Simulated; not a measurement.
# ZrS₂: computed property card

ZrS$_{2}$:
```
CELL_PARAMETERS angstrom
      3.59565     0.00000     0.00000
     -1.79783     3.11393     0.00000
      0.00000     0.00000     5.65255
ATOMIC_POSITIONS crystal
  Zr 0.00000 0.00000 0.00000
  S  0.33333 0.66667 0.25676
  S  0.66667 0.33333 0.74324
```

Space group P-3m1 (No. 164), CdI2 type; conventional cell a = 3.5957 Å, b = 3.5957 Å, c = 5.6526 Å, α = 90.00°, β = 90.00°, γ = 120.00°.

Method: the unnamed program at the LDA level (PAW). The cell and atoms are relaxed at this level. Other levels are named where they apply.

Cell and energy:

* **Volume per atom**: 21.10 Å³
* **Density**: 4.08 g/cm³
* **Formation energy from the elements (no fitted shifts)**: -1.60 eV/atom

Electronic structure:

Band gap: 0.47 eV (indirect)
Valence-band maximum: at Γ
Conduction-band minimum: at L (3 equivalent valleys)
Smallest direct gap on the standard path: 1.29 eV
Electron effective mass: 0.27, 0.55, 2.3 mₑ (principal values)
Hole effective mass: 0.19, 21, 21 mₑ (principal values)

Mechanics:

Bulk modulus (Birch–Murnaghan fit): 32.2 GPa
Pressure derivative B′: 11.7
Elastic constants (relaxed ions, GPa): C11 = 143, C12 = 27.7, C13 = 8.1, C14 = -2.5, C33 = 47.2, C44 = 12.2
Mechanical stability: stable (all eigenvalues of C positive)
Hill bulk and shear moduli: 40.4 and 28.4 GPa
Young's modulus: 69.0 GPa
Poisson's ratio: 0.22
Debye temperature from the elastic constants: 314 K

Dielectric response:

Electronic dielectric constant ε∞ (DFPT): 13.1 (xx = yy), 7.49 (zz)
Static dielectric constant ε0 (ions relaxed, cell fixed): 51.2 (xx = yy), 8.45 (zz)
Born charges (a third of the trace): Zr +5.43, S -2.72 e

Phonons:

Highest zone-centre frequency (without LO–TO term): 326 cm⁻¹
Zone-centre stability: no imaginary mode at Γ
Dynamical stability on the path: stable (no imaginary branch)
Zero-point energy: 40.6 meV/atom
Vibrational entropy at 300 K: 28.2 J/(K·mol of atoms)

Measured values beside these (the calculation is for a static lattice, so differences also hold thermal and zero-point effects unless the basis says static lattice):

| quantity | measured | LDA | basis and source |
|---|---|---|---|
| gap (eV) | 1.70 | 0.47 (no spin–orbit coupling) | fundamental, indirect; temperature not stated; as given in Miłosz Rybak, Tomasz Woźniak, Magdalena Birowska et al., Nanomaterials (2022), arXiv:2210.12074 |
| a (Å) | 3.662 | 3.596 | temperature not stated; as given in Torbjörn Björkman, The Journal of Chemical Physics (2014), arXiv:1406.2436 |
| c (Å) | 5.805 | 5.653 | temperature not stated; as given in Torbjörn Björkman, The Journal of Chemical Physics (2014), arXiv:1406.2436 |
| ΔH_f (eV/atom) | -1.96 | -1.60 | room temperature; 298 K; as given in Yubo Zhang, Daniil A. Kitchaev, Julia Yang et al., npj Computational Materials (2018), doi:10.1038/s41524-018-0065-z |

The LDA relaxation kept the symmetry of its start. The run is not spin-polarised. A crystal of weakly bound layers computed without a dispersion correction: the cell and the soft elastic constants depend strongly on that. The references are the lowest solids computed at this level, not always the standard phases. Spin–orbit coupling is left out wherever it is not named.

Potentials: the later of the program's two PAW sets.
